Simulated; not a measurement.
# CH₆AlN: one molecule under many settings

Aim: run CH₆AlN under a spread of inputs, and see what each costs and gives.

Program: an electronic-structure code, Gaussian basis. Level of theory: the settings change from run to run. These are calculated values, not measurements.

## Step 1: The relaxed structure

The geometry comes from an earlier relaxation with PBE0-D4 in a triple-zeta def2 set; it is a stationary point, not always the lowest conformer.

9 atoms, charge 0, spin multiplicity 1.

Atoms are counted from 1 here; the program's logs count them from 0.

Bond lengths: N1–C2 1.524 Å, N1–Al3 1.999 Å, N1–H4 1.010 Å, N1–H5 1.010 Å, C2–Al3 1.952 Å, C2–H6 1.087 Å, C2–H7 1.087 Å, Al3–H8 1.589 Å, Al3–H9 1.589 Å. Angles: C2–N1–Al3 65.7°, C2–N1–H4 113.8°, C2–N1–H5 113.8°, Al3–N1–H4 123.0°, Al3–N1–H5 123.1°, H4–N1–H5 109.1°, N1–C2–Al3 68.9°, N1–C2–H6 110.5°, N1–C2–H7 110.5°, Al3–C2–H6 123.3°, Al3–C2–H7 123.1°, H6–C2–H7 110.3°, N1–Al3–C2 45.4°, N1–Al3–H8 110.6°, N1–Al3–H9 110.6°, C2–Al3–H8 118.2°, C2–Al3–H9 118.2°, H8–Al3–H9 123.4°.

## Step 2: wB97X-V/def2-TZVPD

in.yaml

```yaml
crystal:
  periodic: [false, false, false]
  atoms:
    - {symbol: N, position_ang: [-0.728506, 0.266130, -0.477100]}
    - {symbol: C, position_ang: [0.781787, 0.452334, -0.390641]}
    - {symbol: Al, position_ang: [0.149854, -0.794583, 0.971968]}
    - {symbol: H, position_ang: [-1.040521, -0.142460, -1.346752]}
    - {symbol: H, position_ang: [-1.254686, 1.110317, -0.300809]}
    - {symbol: H, position_ang: [1.025848, 1.490873, -0.182074]}
    - {symbol: H, position_ang: [1.257861, 0.130959, -1.313474]}
    - {symbol: H, position_ang: [0.130777, -2.343952, 0.620939]}
    - {symbol: H, position_ang: [-0.233913, -0.215817, 2.400843]}
basis:
  gaussian: {orbitals: def2-TZVPD}
hamiltonian: {xc: {name: wB97X-V}}
```

The run is started by

```
dft run in.yaml --threads 2 --pin off --events-out ev --progress --plain --max-ram 4352MiB
```

Standard output:

```text
Functional definition: wB97X-V
  name "wB97X-V"
  cite "Mardirossian & Head-Gordon, Phys. Chem. Chem. Phys. 16, 9904 (2014) doi:10.1039/C3CP54374A"
  cite "Becke, J. Chem. Phys. 107, 8554 (1997) doi:10.1063/1.475007"
  cite "Vydrov & Van Voorhis, J. Chem. Phys. 133, 244103 (2010) doi:10.1063/1.3521275"
  parameter omega = 0.3/bohr
  parameter cx = 0.167
  parameter cx1 = 0.603
  parameter cx2 = 1.194
  parameter css0 = 0.556
  parameter css1 = -0.257
  parameter cos0 = 1.219
  parameter cos1 = -1.850
  parameter b = 6.0
  parameter c = 0.01
  exchange = spin_sum(e_x_unif_sr(omega)*poly(b97_u_x, 1 - cx, cx1, cx2)) + cx*exact_x_sr(omega) + exact_x_lr(omega)
  correlation = spin_sum(e_c_pw_same_spin*poly(b97_u_same, css0, css1))
      + integral(e_c_pw_opposite_spin*poly(b97_u_opposite, cos0, cos1)) + vv10(b, c)
932 factors; their error is unknown
381 factors; integrals over basis functions are off by at most 1.2e-5 eV
mean field evaluation 1: about -9216.7727 eV, gradient 4.3e1 eV
mean field evaluation 2: about -9217.8832 eV, gradient 3.8e1 eV
mean field evaluation 4: about -9220.7359 eV, gradient 1.7e0 eV
mean field evaluation 8: about -9220.7473 eV, gradient 4.6e-2 eV
mean field evaluation 16: about -9220.7422 eV, gradient 3.0e-5 eV
mean field -9220.74222536 eV, -338.8560267384 hartree, gradient 3.0e-5 eV, S^2 0.000000; 0 other end points of the search recorded, 0 dependent functions left out
reference -9220.74222302 eV, -338.8560266524 hartree; 16, 16 occupied and 155, 155 virtual orbitals, 932 factors
Total energy: -9220.74222302 eV, -338.8560266524 hartree
```

Run time: 4.1 s. Hardware: 2 threads of INTEL XEON PLATINUM 8581C at 2.30GHz, shared host; peak memory 0.46 GiB.

## Step 3: RPA/aug-pcseg-2

This run has atoms shaken by 0.03 Å.

in.yaml

```yaml
crystal:
  periodic: [false, false, false]
  atoms:
    - {symbol: N, position_ang: [-0.688525, 0.281369, -0.452655]}
    - {symbol: C, position_ang: [0.795529, 0.453441, -0.382587]}
    - {symbol: Al, position_ang: [0.097446, -0.806976, 0.964737]}
    - {symbol: H, position_ang: [-1.054596, -0.148103, -1.335267]}
    - {symbol: H, position_ang: [-1.239203, 1.072970, -0.300672]}
    - {symbol: H, position_ang: [0.977851, 1.498334, -0.194029]}
    - {symbol: H, position_ang: [1.318413, 0.130899, -1.308871]}
    - {symbol: H, position_ang: [0.118156, -2.344573, 0.598606]}
    - {symbol: H, position_ang: [-0.219956, -0.179414, 2.367565]}
basis:
  gaussian: {orbitals: aug-pcseg-2}
hamiltonian: {xc: {name: HF}}
correlation: {method: rpa}
```

Launched as before.

Standard output:

```text
Functional definition: HF
  name "HF"
  cite "Fock, Z. Phys. 61, 126 (1930) doi:10.1007/BF01340294"
  parent pbe
  exchange = exact_x
  correlation = 0
1678 factors; integrals over basis functions are off by at most 7.6e-4 eV
mean field evaluation 1: about -9187.0893 eV, gradient 3.7e1 eV
mean field evaluation 2: about -9187.0904 eV, gradient 3.7e1 eV
mean field evaluation 4: about -9190.4580 eV, gradient 3.2e0 eV
mean field evaluation 8: about -9190.4989 eV, gradient 2.1e-4 eV
mean field -9190.49886013 eV, -337.7446035659 hartree, gradient 8.9e-7 eV, S^2 0.000000; 0 other end points of the search recorded, 0 dependent functions left out
7 core orbitals not correlated: weight in the atoms' cores, before any rotation towards them, 1.000 or more for the frozen orbitals, at most 0.000 for the correlated occupied ones
reference -9190.49886013 eV, -337.7446035659 hartree; 9, 9 occupied and 264, 264 virtual orbitals, 1678 factors
Total energy: -9206.98804651 eV, -338.3505699886 hartree
```

It took 5.5 s on 2 threads of INTEL XEON PLATINUM 8581C at 2.30GHz, shared host; peak memory 0.89 GiB.

## Step 4: B2PLYP/pcseg-2

Options: atoms shaken by 0.15 Å, the search for lower states set to full.

in.yaml

```yaml
crystal:
  periodic: [false, false, false]
  atoms:
    - {symbol: N, position_ang: [-0.495817, 0.361888, -0.357324]}
    - {symbol: C, position_ang: [0.958121, 0.571996, -0.323972]}
    - {symbol: Al, position_ang: [-0.001513, -0.978052, 1.066805]}
    - {symbol: H, position_ang: [-1.030750, 0.013330, -1.589517]}
    - {symbol: H, position_ang: [-1.471627, 1.078263, -0.321161]}
    - {symbol: H, position_ang: [1.382347, 1.578290, -0.268611]}
    - {symbol: H, position_ang: [1.187311, 0.154900, -1.217530]}
    - {symbol: H, position_ang: [0.231351, -2.371692, 0.710055]}
    - {symbol: H, position_ang: [-0.129898, -0.228553, 2.402339]}
basis:
  gaussian: {orbitals: pcseg-2}
hamiltonian: {xc: {name: B2PLYP}}
scf: {lower_state_search: full}
```

Same command.

Standard output:

```text
Functional definition: B2PLYP
  name "B2PLYP"
  cite "Grimme, J. Chem. Phys. 124, 034108 (2006) doi:10.1063/1.2148954"
  cite "Becke, Phys. Rev. A 38, 3098 (1988) doi:10.1103/PhysRevA.38.3098"
  cite "Lee, Yang & Parr, Phys. Rev. B 37, 785 (1988) doi:10.1103/PhysRevB.37.785"
  parameter a = 0.53
  parameter c = 0.27
  exchange = (1 - a)*b88_x + a*exact_x
  correlation = (1 - c)*lyp_c + c*(mp2_os + mp2_ss)
1047 factors; integrals over basis functions are off by at most 1.0e-3 eV
mean field evaluation 1: about -9202.1531 eV, gradient 5.3e1 eV
mean field evaluation 2: about -9202.1569 eV, gradient 5.3e1 eV
mean field evaluation 4: about -9209.0734 eV, gradient 5.3e0 eV
mean field evaluation 8: about -9209.1467 eV, gradient 3.9e-1 eV
mean field evaluation 16: about -9209.1473 eV, gradient 1.0e-4 eV
mean field -9209.14733424 eV, -338.4299223490 hartree, gradient 9.0e-6 eV, S^2 0.000000; 0 other end points of the search recorded, 0 dependent functions left out
7 core orbitals not correlated: weight in the atoms' cores, before any rotation towards them, 1.000 or more for the frozen orbitals, at most 0.000 for the correlated occupied ones
reference -9209.14752442 eV, -338.4299293379 hartree; 9, 9 occupied and 162, 162 virtual orbitals, 1047 factors
second order -16.74572980 eV of doubles, -0.00000000 eV of singles
Total energy: -9213.66887146 eV, -338.5960857772 hartree
```

Run time: 2.2 s. Hardware: 2 threads of INTEL XEON PLATINUM 8581C at 2.30GHz, shared host.

## Step 5: SVWN5/6-31G*

Options: atoms shaken by 0.15 Å, density fitting with def2-universal-jkfit.

in.yaml

```yaml
crystal:
  periodic: [false, false, false]
  atoms:
    - {symbol: N, position_ang: [-0.825863, 0.056230, -0.593131]}
    - {symbol: C, position_ang: [1.209682, 0.623770, -0.473532]}
    - {symbol: Al, position_ang: [-0.015511, -0.713176, 0.967624]}
    - {symbol: H, position_ang: [-1.072252, -0.229417, -1.568405]}
    - {symbol: H, position_ang: [-1.113787, 0.983732, -0.424892]}
    - {symbol: H, position_ang: [1.194002, 1.499917, -0.023826]}
    - {symbol: H, position_ang: [1.363823, -0.084864, -1.176778]}
    - {symbol: H, position_ang: [0.109295, -2.448104, 0.554427]}
    - {symbol: H, position_ang: [-0.452979, -0.345526, 2.357927]}
basis:
  gaussian: {orbitals: "6-31G*", fitting: {mean_field: def2-universal-jkfit}}
hamiltonian: {xc: {name: SVWN5}}
output: {forces: true}
```

The command is unchanged.

Standard output:

```text
Functional definition: SVWN5
  name "SVWN5"
  cite "Dirac, Proc. Camb. Phil. Soc. 26, 376 (1930) doi:10.1017/S0305004100016108"
  cite "Slater, Phys. Rev. 81, 385 (1951) doi:10.1103/PhysRev.81.385"
  cite "Vosko, Wilk & Nusair, Can. J. Phys. 58, 1200 (1980) doi:10.1139/p80-159"
  exchange = slater_x
  correlation = vwn5_c
388 factors; integrals over basis functions are off by at most 1.1e-1 eV
mean field evaluation 1: about -9157.5577 eV, gradient 5.9e1 eV
mean field evaluation 2: about -9136.1601 eV, gradient 1.1e2 eV
mean field evaluation 4: about -9164.4002 eV, gradient 1.9e1 eV
mean field evaluation 8: about -9165.3901 eV, gradient 1.6e-1 eV
mean field -9165.39024176 eV, -336.8218788599 hartree, gradient 2.8e-5 eV, S^2 0.000000; 0 other end points of the search recorded, 0 dependent functions left out
the calculation of the forces begins
reference -9165.39028262 eV, -336.8218803617 hartree; 16, 16 occupied and 45, 45 virtual orbitals, 388 factors
Total energy: -9165.39028262 eV, -336.8218803617 hartree
Atom 0 at    -0.825863     0.056230    -0.593131 Å, force     2.204401    -0.290574    -0.235111 eV/Å
Atom 1 at     1.209682     0.623770    -0.473532 Å, force    -4.614285    -5.365351     2.456531 eV/Å
Atom 2 at    -0.015511    -0.713176     0.967624 Å, force     1.714067    -1.945567    -3.034247 eV/Å
Atom 3 at    -1.072252    -0.229417    -1.568405 Å, force     0.434296     0.090048     0.845974 eV/Å
Atom 4 at    -1.113787     0.983732    -0.424892 Å, force    -1.079468     1.910442     0.003266 eV/Å
Atom 5 at     1.194002     1.499917    -0.023826 Å, force     0.236055     4.934524     1.150709 eV/Å
Atom 6 at     1.363823    -0.084864    -1.176778 Å, force     1.597186    -1.508505    -2.859568 eV/Å
Atom 7 at     0.109295    -2.448104     0.554427 Å, force     0.011951     1.459298     0.404863 eV/Å
Atom 8 at    -0.452979    -0.345526     2.357927 Å, force    -0.504203     0.715686     1.267582 eV/Å
Dipole moment:    -0.211304     0.601754    -0.497344 e Å
```

Wall time 0.3 s (2 threads of INTEL XEON PLATINUM 8581C at 2.30GHz, shared host).

Largest force 7.491 eV/Å, dipole 3.88 D.

## Step 6: PBE0/aug-cc-pVDZ

Options: density fitting with def2-universal-jkfit, D3(BJ) dispersion.

in.yaml

```yaml
crystal:
  periodic: [false, false, false]
  atoms:
    - {symbol: N, position_ang: [-0.728506, 0.266130, -0.477100]}
    - {symbol: C, position_ang: [0.781787, 0.452334, -0.390641]}
    - {symbol: Al, position_ang: [0.149854, -0.794583, 0.971968]}
    - {symbol: H, position_ang: [-1.040521, -0.142460, -1.346752]}
    - {symbol: H, position_ang: [-1.254686, 1.110317, -0.300809]}
    - {symbol: H, position_ang: [1.025848, 1.490873, -0.182074]}
    - {symbol: H, position_ang: [1.257861, 0.130959, -1.313474]}
    - {symbol: H, position_ang: [0.130777, -2.343952, 0.620939]}
    - {symbol: H, position_ang: [-0.233913, -0.215817, 2.400843]}
basis:
  gaussian: {orbitals: aug-cc-pVDZ, fitting: {mean_field: def2-universal-jkfit}}
hamiltonian: {xc: {name: PBE0}, dispersion: d3bj}
```

Same command.

Standard output:

```text
Functional definition: PBE0
  name "PBE0"
  cite "Adamo & Barone, J. Chem. Phys. 110, 6158 (1999) doi:10.1063/1.478522"
  cite "Perdew, Burke & Ernzerhof, Phys. Rev. Lett. 77, 3865 (1996) doi:10.1103/PhysRevLett.77.3865"
  parent pbe
  parameter a = 0.25
  parameter kappa = 0.804
  parameter beta = 0.06672455060314922
  exchange = (1 - a)*pbe_x(kappa = kappa, mu = beta*pi^2/3) + a*exact_x
  correlation = pbe_c(beta = beta)
388 factors; integrals over basis functions are off by at most 4.0e-1 eV
mean field evaluation 1: about -9206.8570 eV, gradient 6.0e1 eV
mean field evaluation 2: about -9196.1267 eV, gradient 8.7e1 eV
mean field evaluation 4: about -9215.2323 eV, gradient 3.3e0 eV
mean field evaluation 8: about -9215.2574 eV, gradient 1.6e-2 eV
mean field -9215.25736497 eV, -338.6544618369 hartree, gradient 6.8e-5 eV, S^2 0.000000; 0 other end points of the search recorded, 0 dependent functions left out
reference -9215.25741727 eV, -338.6544637588 hartree; 16, 16 occupied and 111, 111 virtual orbitals, 388 factors
Total energy: -9215.38194749 eV, -338.6590401600 hartree
```

Wall time 0.75 s (2 threads of INTEL XEON PLATINUM 8581C at 2.30GHz, shared host).

(Continued in part 2 of 2.)

Hardware for the timed runs behind this: 2 threads of Intel Xeon Platinum 8581C. The machines were shared with other jobs. The program was a development build.
